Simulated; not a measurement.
# AlPH (doublet): correlated methods under varied settings at distance Al1–P2 = 4.048 Å, part 2 of 2

Gaussian basis; the settings change from run to run. The steps go on from the part before.

### 7 BCCD on UHF/def2-SVP

in.yaml

```yaml
crystal:
  periodic: [false, false, false]
  atoms:
    - {symbol: Al, position_ang: [0.000000, 0.000000, 0.822200]}
    - {symbol: P, position_ang: [0.000000, 0.000000, -3.225800]}
    - {symbol: H, position_ang: [0.000000, 0.000000, 2.403600]}
basis:
  gaussian: {orbitals: def2-SVP, point_charges: [{charge: 0.50, position_ang: [2.786, -0.658, 0.184]}]}
magnetization: {spin_polarized: true, initial_magnetization: 1}
correlation: {method: bccd, electrons: outside_noble_gas}
```

Run with:

```sh
$ dft run in.yaml --threads 1 --pin off --events-out ev --progress --plain --max-ram 2393MiB
```

Output:

```text
Functional definition: HF
  name "HF"
  cite "Fock, Z. Phys. 61, 126 (1930) doi:10.1007/BF01340294"
  parent pbe
  exchange = exact_x
  correlation = 0
371 factors; integrals over basis functions are off by at most 1.2e-3 eV
mean field evaluation 1: about -15859.4825 eV, gradient 8.4e0 eV
mean field evaluation 2: about -15859.4836 eV, gradient 8.4e0 eV
mean field evaluation 4: about -15861.0782 eV, gradient 1.1e0 eV
mean field evaluation 8: about -15861.1124 eV, gradient 7.3e-2 eV
mean field evaluation 16: about -15862.5147 eV, gradient 1.6e0 eV
mean field evaluation 32: about -15862.4748 eV, gradient 2.3e0 eV
mean field evaluation 64: about -15861.1155 eV, gradient 3.0e-1 eV
mean field evaluation 96: about -15862.5081 eV, gradient 3.5e-2 eV
mean field evaluation 128: about -15862.4722 eV, gradient 1.3e0 eV
mean field evaluation 160: about -15862.5536 eV, gradient 3.1e-2 eV
mean field evaluation 192: about -15861.5694 eV, gradient 3.9e0 eV
mean field evaluation 224: about -15862.4881 eV, gradient 9.8e-2 eV
mean field evaluation 256: about -15862.5415 eV, gradient 3.4e-2 eV
mean field evaluation 288: about -15862.5519 eV, gradient 1.5e-1 eV
mean field evaluation 320: about -15862.4898 eV, gradient 1.3e0 eV
mean field evaluation 352: about -15862.5540 eV, gradient 5.6e-3 eV
mean field evaluation 384: about -15862.5016 eV, gradient 1.1e-2 eV
mean field evaluation 416: about -15862.4960 eV, gradient 9.6e-2 eV
mean field evaluation 448: about -15862.4927 eV, gradient 1.2e-1 eV
mean field evaluation 480: about -15861.7117 eV, gradient 5.7e-1 eV
mean field evaluation 512: about -15862.3398 eV, gradient 1.4e0 eV
mean field evaluation 544: about -15862.4954 eV, gradient 1.2e-1 eV
mean field evaluation 576: about -15862.5537 eV, gradient 1.9e-1 eV
mean field evaluation 608: about -15860.9754 eV, gradient 1.7e-1 eV
mean field evaluation 640: about -15860.8807 eV, gradient 1.6e0 eV
mean field evaluation 672: about -15861.0993 eV, gradient 1.2e0 eV
mean field evaluation 704: about -15860.8283 eV, gradient 1.3e-4 eV
mean field evaluation 736: about -15860.8945 eV, gradient 1.8e-1 eV
mean field evaluation 768: about -15860.5318 eV, gradient 2.1e0 eV
mean field evaluation 800: about -15861.7099 eV, gradient 4.7e-4 eV
mean field -15862.61879133 eV, -582.9404885122 hartree, gradient 1.7e-6 eV, S^2 2.711411; 30 other end points of the search recorded, 0 dependent functions left out
determinant -15862.61879133 eV, -582.9404885122 hartree, with singles and doubles -15866.06596789 eV, -583.0671699143 hartree
determinant -15862.56273721 eV, -582.9384285614 hartree, with singles and doubles -15866.61155627 eV, -583.0872199175 hartree
determinant -15862.55402469 eV, -582.9381083821 hartree, with singles and doubles -15866.61008087 eV, -583.0871656976 hartree
determinant -15862.53746397 eV, -582.9374997868 hartree, with singles and doubles -15866.60913292 eV, -583.0871308608 hartree
determinant -15862.51154910 eV, -582.9365474330 hartree, with singles and doubles -15866.60742529 eV, -583.0870681067 hartree
determinant -15862.50118537 eV, -582.9361665727 hartree, with singles and doubles -15866.60788771 eV, -583.0870851001 hartree
determinant -15862.49776098 eV, -582.9360407290 hartree, with singles and doubles -15866.63727248 eV, -583.0881649706 hartree
determinant -15862.48727635 eV, -582.9356554258 hartree, with singles and doubles -15866.63566475 eV, -583.0881058876 hartree
determinant -15862.08476830 eV, -582.9208635277 hartree, with singles and doubles -15865.55209484 eV, -583.0482854279 hartree
determinant -15861.72302896 eV, -582.9075698523 hartree, with singles and doubles -15865.23674196 eV, -583.0366964233 hartree
determinant -15861.70986079 eV, -582.9070859308 hartree, with singles and doubles -15865.22414515 eV, -583.0362334993 hartree
determinant -15861.59814863 eV, -582.9029805849 hartree, with singles and doubles -15865.10964436 eV, -583.0320256727 hartree
determinant -15861.11217381 eV, -582.8851213394 hartree, with singles and doubles -15865.49810672 eV, -583.0463014010 hartree
determinant -15861.08227186 eV, -582.8840224631 hartree, with singles and doubles -15865.46478359 eV, -583.0450767987 hartree
determinant -15860.97438581 eV, -582.8800577241 hartree, with singles and doubles -15865.40649316 eV, -583.0429346648 hartree
determinant -15860.95997023 eV, -582.8795279613 hartree, with singles and doubles -15864.72846710 eV, -583.0180176668 hartree
determinant -15860.89475395 eV, -582.8771313072 hartree, with singles and doubles -15865.32207195 eV, -583.0398322426 hartree
determinant -15860.82831098 eV, -582.8746895731 hartree, with singles and doubles -15865.31866895 eV, -583.0397071848 hartree
determinant -15860.81290958 eV, -582.8741235820 hartree, with singles and doubles -15864.61036507 eV, -583.0136774971 hartree
determinant -15860.69516944 eV, -582.8697967117 hartree, with singles and doubles -15865.80974523 eV, -583.0577539051 hartree
determinant -15860.50872228 eV, -582.8629449049 hartree, with singles and doubles -15865.72230641 eV, -583.0545405877 hartree
determinant -15862.61879133 eV, -582.9404885122 hartree, with singles and doubles -15866.06767899 eV, -583.0672327959 hartree
determinant -15862.56273721 eV, -582.9384285614 hartree, with singles and doubles -15866.67889197 eV, -583.0896944586 hartree
determinant -15862.55402469 eV, -582.9381083821 hartree, with singles and doubles -15866.68028553 eV, -583.0897456710 hartree
determinant -15862.53746397 eV, -582.9374997868 hartree, with singles and doubles -15866.67984569 eV, -583.0897295073 hartree
determinant -15862.51154910 eV, -582.9365474330 hartree, with singles and doubles -15866.68196965 eV, -583.0898075613 hartree
determinant -15862.50118537 eV, -582.9361665727 hartree, with singles and doubles -15866.68425603 eV, -583.0898915843 hartree
determinant -15862.49776098 eV, -582.9360407290 hartree, with singles and doubles -15866.68365450 eV, -583.0898694784 hartree
determinant -15862.48727635 eV, -582.9356554258 hartree, with singles and doubles -15866.68335182 eV, -583.0898583552 hartree
10 core orbitals not correlated: weight in the atoms' cores, before any rotation towards them, 1.000 or more for the frozen orbitals, at most 0.000 for the correlated occupied ones
reference -15862.56273721 eV, -582.9384285614 hartree; 5, 4 occupied and 26, 27 virtual orbitals, 371 factors
second order -2.62515474 eV of doubles, -0.00000000 eV of singles
cycle   1  -4.16922548 eV  change   -5.3e-2 eV  update   2.9e-2
cycle   2  -4.13072907 eV  change    3.8e-2 eV  update   1.4e-2
cycle   3  -4.12192268 eV  change    8.8e-3 eV  update   7.2e-3
cycle   4  -4.12519955 eV  change   -3.3e-3 eV  update   4.3e-3
cycle   5  -4.12941737 eV  change   -4.2e-3 eV  update   2.8e-3
cycle   6  -4.13250923 eV  change   -3.1e-3 eV  update   1.7e-3
cycle   7  -4.13434476 eV  change   -1.8e-3 eV  update   9.9e-4
cycle   8  -4.13500670 eV  change   -6.6e-4 eV  update   5.2e-4
cycle   9  -4.13542536 eV  change   -4.2e-4 eV  update   3.2e-4
cycle  10  -4.13575583 eV  change   -3.3e-4 eV  update   2.3e-4
cycle  11  -4.13616105 eV  change   -4.1e-4 eV  update   1.8e-4
cycle  12  -4.13648901 eV  change   -3.3e-4 eV  update   1.3e-4
cycle  13  -4.13665766 eV  change   -1.7e-4 eV  update   1.1e-4
cycle  14  -4.13677536 eV  change   -1.2e-4 eV  update   1.0e-4
cycle  15  -4.13683351 eV  change   -5.8e-5 eV  update   9.5e-5
cycle  16  -4.13685981 eV  change   -2.6e-5 eV  update   9.4e-5
cycle  17  -4.13686702 eV  change   -7.2e-6 eV  update   9.3e-5
cycle  18  -4.13687292 eV  change   -5.9e-6 eV  update   9.3e-5
cycle  19  -4.13687833 eV  change   -5.4e-6 eV  update   9.2e-5
cycle  20  -4.13688709 eV  change   -8.8e-6 eV  update   9.2e-5
cycle  21  -4.13689285 eV  change   -5.8e-6 eV  update   9.1e-5
cycle  22  -4.13690462 eV  change   -1.2e-5 eV  update   9.1e-5
cycle  23  -4.13695775 eV  change   -5.3e-5 eV  update   9.0e-5
cycle  24  -4.13705883 eV  change   -1.0e-4 eV  update   8.8e-5
cycle  25  -4.13701549 eV  change    4.3e-5 eV  update   8.7e-5
cycle  26  -4.13958044 eV  change   -2.6e-3 eV  update   8.5e-5
cycle  27  -4.13948278 eV  change    9.8e-5 eV  update   3.2e-4
cycle  28  -4.13929501 eV  change    1.9e-4 eV  update   3.1e-4
cycle  29  -4.13893733 eV  change    3.6e-4 eV  update   2.9e-4
cycle  30  -4.13823016 eV  change    7.1e-4 eV  update   2.5e-4
cycle  31  -4.13805947 eV  change    1.7e-4 eV  update   1.8e-4
cycle  32  -4.13754004 eV  change    5.2e-4 eV  update   1.6e-4
cycle  33  -4.13730247 eV  change    2.4e-4 eV  update   1.1e-4
cycle  34  -4.13971399 eV  change   -2.4e-3 eV  update   9.2e-5
cycle  35  -4.13640822 eV  change    3.3e-3 eV  update   3.6e-4
cycle  36  -4.13681957 eV  change   -4.1e-4 eV  update   6.4e-5
cycle  37  -4.13663317 eV  change    1.9e-4 eV  update   5.7e-5
cycle  38  -4.13655348 eV  change    8.0e-5 eV  update   5.2e-5
cycle  39  -4.13636787 eV  change    1.9e-4 eV  update   5.1e-5
cycle  40  -4.13654934 eV  change   -1.8e-4 eV  update   5.6e-5
cycle  41  -4.13659008 eV  change   -4.1e-5 eV  update   4.7e-5
cycle  42  -4.13785237 eV  change   -1.3e-3 eV  update   4.5e-5
cycle  43  -4.13774933 eV  change    1.0e-4 eV  update   1.6e-4
cycle  44  -4.13738980 eV  change    3.6e-4 eV  update   1.4e-4
cycle  45  -4.13740405 eV  change   -1.4e-5 eV  update   1.0e-4
cycle  46  -4.13759957 eV  change   -2.0e-4 eV  update   1.1e-4
cycle  47  -4.13842435 eV  change   -8.2e-4 eV  update   1.3e-4
cycle  48  -4.13720614 eV  change    1.2e-3 eV  update   2.2e-4
cycle  49  -4.13733513 eV  change   -1.3e-4 eV  update   8.1e-5
cycle  50  -4.13760906 eV  change   -2.7e-4 eV  update   9.8e-5
cycle  51  -4.13679531 eV  change    8.1e-4 eV  update   1.3e-4
cycle  52  -4.13694607 eV  change   -1.5e-4 eV  update   3.6e-5
cycle  53  -4.13660000 eV  change    3.5e-4 eV  update   5.5e-5
cycle  54  -4.13642977 eV  change    1.7e-4 eV  update   1.8e-5
cycle  55  -4.13651961 eV  change   -9.0e-5 eV  update   8.5e-6
cycle  56  -4.13649543 eV  change    2.4e-5 eV  update   9.0e-6
cycle  57  -4.13648258 eV  change    1.3e-5 eV  update   6.8e-6
cycle  58  -4.13647417 eV  change    8.4e-6 eV  update   5.7e-6
cycle  59  -4.13646747 eV  change    6.7e-6 eV  update   4.3e-6
cycle  60  -4.13644110 eV  change    2.6e-5 eV  update   3.5e-6
cycle  61  -4.13642994 eV  change    1.1e-5 eV  update   1.2e-6
WARN: the results are in doubt because among natural orbitals the method converges to other amplitudes
Total energy: -15866.69916715 eV, -583.0904395578 hartree
In doubt: among natural orbitals the method converges to other amplitudes
```

It took 15 s on 1 thread of Arm Neoverse V1, shared host.

From the report: ⟨S²⟩ of the determinant 2.065 (pure doublet: 0.75); correlation -4.1364 eV; largest double amplitude 0.27. The determinant is far from a pure spin state, so its energy mixes those of several spin states (harmless only where they are near-degenerate, as at dissociation). Mind the lines of doubt at the end of the log.

### 8 HF/cc-pVDZ

in.yaml

```yaml
crystal:
  periodic: [false, false, false]
  atoms:
    - {symbol: Al, position_ang: [0.000000, 0.000000, 0.822200]}
    - {symbol: P, position_ang: [0.000000, 0.000000, -3.225800]}
    - {symbol: H, position_ang: [0.000000, 0.000000, 2.403600]}
basis:
  gaussian: {orbitals: cc-pVDZ, point_charges: [{charge: 1.00, position_ang: [4.274, 0.656, 0.555]}]}
magnetization: {spin_polarized: true, initial_magnetization: 1}
hamiltonian: {xc: hf}
accuracy: high
scf: {lower_state_search: full}
output: {orbitals: {seedname: orbitals}}
```

Same command.

Output:

```text
Functional definition: HF
  name "HF"
  cite "Fock, Z. Phys. 61, 126 (1930) doi:10.1007/BF01340294"
  parent pbe
  exchange = exact_x
  correlation = 0
771 factors; integrals over basis functions are off by at most 8.8e-9 eV
mean field evaluation 1: about -15864.6476 eV, gradient 8.5e0 eV
mean field evaluation 2: about -15864.6493 eV, gradient 8.5e0 eV
mean field evaluation 4: about -15866.3313 eV, gradient 1.2e0 eV
mean field evaluation 8: about -15866.3754 eV, gradient 6.3e-2 eV
mean field evaluation 16: about -15867.7586 eV, gradient 7.9e-1 eV
mean field evaluation 32: about -15867.8134 eV, gradient 2.8e-8 eV
mean field evaluation 64: about -15867.6955 eV, gradient 4.1e-1 eV
mean field evaluation 96: about -15867.7921 eV, gradient 3.7e-2 eV
mean field evaluation 128: about -15867.6948 eV, gradient 7.9e-1 eV
mean field evaluation 160: about -15867.7307 eV, gradient 1.2e-1 eV
mean field evaluation 192: about -15867.7063 eV, gradient 6.5e-1 eV
mean field evaluation 224: about -15866.1103 eV, gradient 3.0e-1 eV
mean field evaluation 256: about -15867.7031 eV, gradient 2.1e0 eV
mean field evaluation 288: about -15866.3751 eV, gradient 5.3e-3 eV
mean field evaluation 320: about -15867.8503 eV, gradient 2.2e-7 eV
mean field evaluation 352: about -15867.8503 eV, gradient 5.0e-3 eV
mean field evaluation 384: about -15865.4760 eV, gradient 3.1e-1 eV
mean field evaluation 416: about -15866.1510 eV, gradient 1.7e-1 eV
mean field -15867.85033649 eV, -583.1327442506 hartree, gradient 3.7e-8 eV, S^2 2.714755; 10 other end points of the search recorded, 0 dependent functions left out
reference -15867.85033649 eV, -583.1327442506 hartree; 15, 14 occupied and 26, 27 virtual orbitals, 771 factors
Total energy: -15867.85033649 eV, -583.1327442506 hartree
```

Run time: 3.5 s. Hardware: 1 thread of Arm Neoverse V1, shared host.

From the report: ⟨S²⟩ of the determinant 2.715 (pure doublet: 0.75). The determinant is far from a pure spin state, so its energy mixes those of several spin states (harmless only where they are near-degenerate, as at dissociation).

### 9 CASSCF(3,7)/6-31G

in.yaml

```yaml
crystal:
  periodic: [false, false, false]
  atoms:
    - {symbol: Al, position_ang: [0.000000, 0.000000, 0.822200]}
    - {symbol: P, position_ang: [0.000000, 0.000000, -3.225800]}
    - {symbol: H, position_ang: [0.000000, 0.000000, 2.403600]}
basis:
  gaussian: {orbitals: 6-31G}
magnetization: {spin_polarized: false, initial_magnetization: 1}
correlation: {active_space: {window: {electrons: 3, orbitals: 7}, states: [{multiplicity: 2, weights: [1, 0.5, 1, 0.5]}], root: 2}}
accuracy: high
```

Same command.

Output:

```text
Functional definition: HF
  name "HF"
  cite "Fock, Z. Phys. 61, 126 (1930) doi:10.1007/BF01340294"
  parent pbe
  exchange = exact_x
  correlation = 0
551 factors; integrals over basis functions are off by at most 3.4e-9 eV
mean field evaluation 1: about -15861.3566 eV, gradient 1.8e1 eV
mean field evaluation 2: about -15861.3574 eV, gradient 1.8e1 eV
mean field evaluation 4: about -15864.2484 eV, gradient 7.1e0 eV
mean field evaluation 8: about -15864.9933 eV, gradient 2.1e-1 eV
mean field evaluation 16: about -15864.9941 eV, gradient 2.0e-8 eV
mean field evaluation 32: about -15862.2880 eV, gradient 3.4e0 eV
mean field evaluation 64: about -15864.5615 eV, gradient 3.9e-1 eV
mean field evaluation 96: about -15864.5757 eV, gradient 2.5e0 eV
mean field evaluation 128: about -15864.7290 eV, gradient 2.8e-1 eV
mean field evaluation 160: about -15864.5188 eV, gradient 3.0e-1 eV
mean field evaluation 192: about -15864.9908 eV, gradient 3.1e-1 eV
mean field -15864.99406672 eV, -583.0277782726 hartree, gradient 2.0e-8 eV, S^2 0.750000; 16 other end points of the search recorded, 0 dependent functions left out
reference -15864.99406672 eV, -583.0277782726 hartree; 15, 14 occupied and 13, 14 virtual orbitals, 551 factors
state -15865.56367920 eV, -583.0487111452 hartree
state -15865.56329212 eV, -583.0486969204 hartree
state -15865.51357952 eV, -583.0468700160 hartree
state -15865.50094283 eV, -583.0464056261 hartree
Total energy: -15865.51357952 eV, -583.0468700160 hartree
```

Wall time 11 s (1 thread of Arm Neoverse V1, shared host).

From the report: 147 determinants; active occupations (of the averaged states) 1.13, 1.06, 0.80, 0.00, 0.00, 0.00, 0.00.

### 10 All runs side by side

Where basis and cores are those of an earlier FCI/6-31G run (-15867.5682 eV), and the state is the same kind, the miss against it is given. † marks a result that the program doubts.

```
                                                               level         correlated  functions  energy (eV)  from FCI (meV)   time
CASSCF(3,6)/6-31G (lowest root of an average, beside a point charge)                            28  -15865.9335                  1.4 s
                           CASSCF(5,3)/6-31G (beside a point charge)                            28  -15865.4277                    1 s
                                             CCSD(T) on ROHF/6-31G †            valence         28  -15867.2730           295.2    6 s
                                                     HF/def2-mTZVP †                            47  -15867.6653                    3 s
          MRCISD+Q(relaxed)(7,4)/6-31G (lowest root of an average) †  outside noble gas         28  -15867.2164                  1.8 s
                      BCCD on UHF/def2-SVP (beside a point charge) †  outside noble gas         41  -15866.6992                   15 s
                                  HF/cc-pVDZ (beside a point charge)                            41  -15867.8503                  3.5 s
                    CASSCF(3,7)/6-31G (excited root 2 of an average)                            28  -15865.5136                   11 s
```

### 11 Results

What follows sums up all 2 parts.

```
quantity                                                 value
    runs                                                     8
quickest        CASSCF(5,3)/6-31G (beside a point charge), 1 s
 slowest  BCCD on UHF/def2-SVP (beside a point charge) †, 15 s
```

In words: Total energies in different bases, with other cores or another treatment of relativity can't be set against each other. BCCD on UHF/def2-SVP (beside a point charge) † took 14 times as long as CASSCF(5,3)/6-31G (beside a point charge); the jobs differ in more than the method.
